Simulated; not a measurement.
**Property card for Pd**

Pd (fcc (Cu type), Fm-3m), a = b = c = 3.875 Å, α = β = γ = 90.00°; the cell used has 1 atom.

Space group Fm-3m (No. 225), fcc (Cu type); conventional cell a = 3.875 Å, b = 3.875 Å, c = 3.875 Å, α = 90.00°, β = 90.00°, γ = 90.00°.

Method: PBEsol (plane waves, PAW). Structure relaxed to zero pressure with the same functional. Other levels are named where they apply.

**Cell and energy**

Volume per atom: 14.55 Å³
Density: 12.15 g/cm³

**Electronic structure**

- Electronic character = metallic (no gap)
- Density of states at the Fermi level = 2.5 states/eV per atom (mean over ±0.08 eV)

Measured values beside these (the calculation is for a static lattice, so differences also hold thermal and zero-point effects unless the basis says static lattice):

| quantity | measured | PBEsol | basis and source |
|---|---|---|---|
| a (Å) | 3.876 | 3.875 | static lattice; 0 K; static lattice: zero-point anharmonic expansion removed; as given in Daniel Mejia-Rodriguez, S. B. Trickey, Physical review. B. (2018), arXiv:1807.09216 |

Symmetry was held in the PBEsol relaxation. No spin polarisation was allowed. Spin–orbit coupling is left out wherever it is not named.

Potentials: the later of the program's two PAW sets.
